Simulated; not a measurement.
Rock-salt BaO, treated with r²SCAN+rVV10 (PAW).

Numerical settings: plane-wave cutoff 560 eV, 10×10×10 k mesh, Fermi–Dirac smearing 0.01 eV, scalar-relativistic PAW data made under PBE.

Properties against volume:

```json
[
 {"V (Å³/atom)": "19.741", "P (GPa)": "5.63", "direct gap at Γ (eV)": "5.175", "smallest gap on the k mesh (eV)": "2.034"},
 {"V (Å³/atom)": "20.161", "P (GPa)": "3.54", "direct gap at Γ (eV)": "5.001", "smallest gap on the k mesh (eV)": "2.121"},
 {"V (Å³/atom)": "20.581", "P (GPa)": "1.67", "direct gap at Γ (eV)": "4.835", "smallest gap on the k mesh (eV)": "2.200"},
 {"V (Å³/atom)": "21.001", "P (GPa)": "0.00", "direct gap at Γ (eV)": "4.677", "smallest gap on the k mesh (eV)": "2.273"},
 {"V (Å³/atom)": "21.421", "P (GPa)": "-1.50", "direct gap at Γ (eV)": "4.525", "smallest gap on the k mesh (eV)": "2.340"},
 {"V (Å³/atom)": "21.841", "P (GPa)": "-2.84", "direct gap at Γ (eV)": "4.381", "smallest gap on the k mesh (eV)": "2.402"},
 {"V (Å³/atom)": "22.261", "P (GPa)": "-4.04", "direct gap at Γ (eV)": "4.242", "smallest gap on the k mesh (eV)": "2.458"}
]
```

The fundamental gap (2.27 eV at the equilibrium volume, with added k points) lies elsewhere than Γ–Γ.

Measured, for comparison: band gap 4.4 eV (temperature not stated, no zero-point or thermal correction; as tabulated in Abedi et al. (2022), arXiv:2211.14644).

Spin–orbit coupling is not included.
